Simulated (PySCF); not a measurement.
**Isomers of C3H8S: computed energies against enthalpies of formation**

**The experiment to reproduce.**

CRC Handbook of Chemistry and Physics lists, for the gas at 298.15 K: enthalpy of formation of `CC(C)S` -76.2 kJ/mol; enthalpy of formation of `CCCS` -67.8 kJ/mol.

The results are set against them at the end.

Differences of these values give the isomerisation enthalpies. Geometries: PBE0-D3(BJ)/def2-TZVP; runs in PySCF, gas phase, with a dispersion term only where the level names one. Total electronic energies (Eh):

| SMILES | PBE0-D3(BJ)/def2-TZVP | B97-2/pcSseg-2 | KT3/pcSseg-2 | PBE0/pcSseg-2 |
| --- | --- | --- | --- | --- |
| CC(C)S | -517.10377 | -517.38141 | -522.16573 | -517.10598 |
| CCCS | -517.10173 | -517.38049 | -522.16451 | -517.10453 |

Geometry of `CC(C)S` (Å):
```
atom  x, y, z in Å
C1     1.3150   -0.0057   -0.1991
C2    -0.0110   -0.1608    0.5228
C3    -1.0738    0.7792   -0.0156
S4    -0.5787   -1.8917    0.5363
H5     1.6742    1.0249   -0.1207
H6     1.2029   -0.2396   -1.2616
H7     2.0723   -0.6719    0.2148
H8     0.1377    0.0420    1.5887
H9    -1.2730    0.5694   -1.0702
H10   -2.0106    0.6745    0.5323
H11   -0.7386    1.8182    0.0603
H12   -0.7141   -2.0143   -0.7952
```

Geometry of `CCCS` (Å):
```
atom  x, y, z in Å
C1    -1.541    0.025    0.327
C2    -0.161   -0.535    0.023
C3     0.818    0.552   -0.378
S4     2.465   -0.049   -0.826
H5    -1.964    0.529   -0.546
H6    -1.503    0.751    1.143
H7    -2.233   -0.768    0.620
H8    -0.217   -1.277   -0.779
H9     0.228   -1.061    0.901
H10    0.909    1.307    0.407
H11    0.466    1.070   -1.274
H12    2.772   -0.579    0.369
```

Zero-point and thermal terms are left out, so the computed numbers are electronic energies.

## Comparison

Relative to `CC(C)S`, the lowest by measurement, in kJ/mol (measured: enthalpies at 298.15 K; computed: electronic energies):

```tsv
SMILES	measured	PBE0-D3(BJ)/def2-TZVP	B97-2/pcSseg-2	KT3/pcSseg-2	PBE0/pcSseg-2
CC(C)S	0.0	0.0	0.0	0.0	0.0
CCCS	8.4	5.4	2.4	3.2	3.8
```

Measured values: -76.2 kJ/mol (298.15 K; CRC Handbook of Chemistry and Physics) for the first row; the others come from the same table. Unsigned miss: PBE0-D3(BJ)/def2-TZVP 3.0, PBE0/pcSseg-2 4.6, KT3/pcSseg-2 5.2, B97-2/pcSseg-2 6.0 kJ/mol. One conformer stands for `CC(C)S` and `CCCS`, not necessarily the lowest, while the measurement averages over conformers. Where a level misses, the cause wasn't examined.

Wall time of the runs with 12 atoms in the input: B97-2/pcSseg-2 NMR shielding (2 runs), 42 to 52 s each; PBE0/pcSseg-2 NMR shielding (2 runs), 48 to 52 s each; KT3/pcSseg-2 NMR shielding (2 runs), 57 to 59 s each; PBE0-D3(BJ)/def2-TZVP geometry optimisation (2 runs), 2.4 to 3.1 min each. They ran on one thread of Arm Neoverse N1. The times give a sense of scale, and aren't a controlled comparison. The hosts were shared with other jobs.
